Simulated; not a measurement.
MgS, first-principles data

MgS:
```xyz
2
Lattice="0.0000 2.6026 2.6026 2.6026 0.0000 2.6026 2.6026 2.6026 0.0000" Properties=species:S:1:pos:R:3 pbc="T T T"
Mg     0.0000     0.0000     0.0000
S      2.6026     2.6026     2.6026
```

Space group Fm-3m (No. 225), rock salt; conventional cell a = b = c = 5.205 Å, α = β = γ = 90.00°.

Method: r²SCAN (plane waves, PAW). The cell and atoms are relaxed at this level. Other levels are named where they apply.

**Cell and energy**

```
Quantity                                                             Result
-----------------------------------------------------  --------------------
Volume per atom                                                    17.63 Å³
Density                                                          2.65 g/cm³
Formation energy from the elements (no fitted shifts)  -162 kJ/mol of atoms
```

**Electronic structure**

```
Item                                                                                              Value
--------------------------------------------  ---------------------------------------------------------
Band gap                                                                             3.47 eV (indirect)
Valence-band maximum                                                                               at Γ
Conduction-band minimum                                                     at X (3 equivalent valleys)
Smallest direct gap on the standard path                                                        4.64 eV
Electron effective mass                                          0.30, 0.30, 0.52 mₑ (principal values)
Hole effective mass, band 1 of 3 at the edge    0.94 along [100], 8.0 along [110], 2.3 along [111] (mₑ)
Hole effective mass, band 2 of 3 at the edge   0.94 along [100], 0.93 along [110], 2.3 along [111] (mₑ)
Hole effective mass, band 3 of 3 at the edge  0.28 along [100], 0.22 along [110], 0.21 along [111] (mₑ)
HSE06 gap on the r²SCAN cell                                                                    3.80 eV
```

**Mechanics**

```
Quantity                                                                       Value
--------------------------------------------  --------------------------------------
Bulk modulus (Birch–Murnaghan fit)                                          79.8 GPa
Pressure derivative B′                                                           4.0
Elastic constants (relaxed ions, GPa)              C11 = 152, C12 = 43.9, C44 = 60.1
Mechanical stability                          stable (all eigenvalues of C positive)
Hill bulk and shear moduli                                         79.8 and 57.5 GPa
Young's modulus                                                              139 GPa
Poisson's ratio                                                                 0.21
Debye temperature from the elastic constants                                   588 K
```

**Dielectric response**

```
Property                                                                Value
--------------------------------------------------------  -------------------
Electronic dielectric constant ε∞ (DFPT)                                 4.89
Static dielectric constant ε0 (ions relaxed, cell fixed)                 14.4
Born charges (a third of the trace)                       Mg +2.30, S -2.30 e
```

**Phonons**

```
Quantity                                                                   Value
--------------------------------------------------  ----------------------------
Highest zone-centre frequency (without LO–TO term)                      237 cm⁻¹
Zone-centre stability                                     no imaginary mode at Γ
Dynamical stability on the path                     stable (no imaginary branch)
Zero-point energy                                                  42.4 meV/atom
Vibrational entropy at 300 K                             25.1 J/(K·mol of atoms)
```

**Charges**

```
Quantity                    Result
-------------  -------------------
Bader charges  Mg +1.71, S -1.71 e
```

Measured values beside these (the calculation is for a static lattice, so differences also hold thermal and zero-point effects unless the basis says static lattice):

| quantity | measured | r²SCAN | basis and source |
|---|---|---|---|
| a (Å) | 5.188 | 5.205 | static lattice; 0 K; corrected for zero-point motion; as given in Tamar Goldzak, Xiao Wang, Hong-Zhou Ye et al., The Journal of Chemical Physics (2022), arXiv:2208.04865 |
| B₀ (GPa) | 81.0 | 79.8 | static lattice; 0 K; corrected for zero-point motion; as given in Tamar Goldzak, Xiao Wang, Hong-Zhou Ye et al., The Journal of Chemical Physics (2022), arXiv:2208.04865 |
| ω_TO (cm⁻¹) | 240 | 237 | temperature not stated; as given in Artem Chmeruk, Maribel Núñez-Valdez, Applied Physics A (2023), arXiv:2212.11645 |
| ΔH_f (eV/atom) | -1.79 | -1.67 | room temperature; 298 K; as given in Yubo Zhang, Daniil A. Kitchaev, Julia Yang et al., npj Computational Materials (2018), doi:10.1038/s41524-018-0065-z |

Symmetry was held in the r²SCAN relaxation. The references are the lowest solids computed at this level, not always the standard phases.

Potentials: the earlier of the program's two PAW sets. The files were generated under PBE; for other functionals the program regenerates the frozen cores, and for LDA and PBEsol the local potential too.
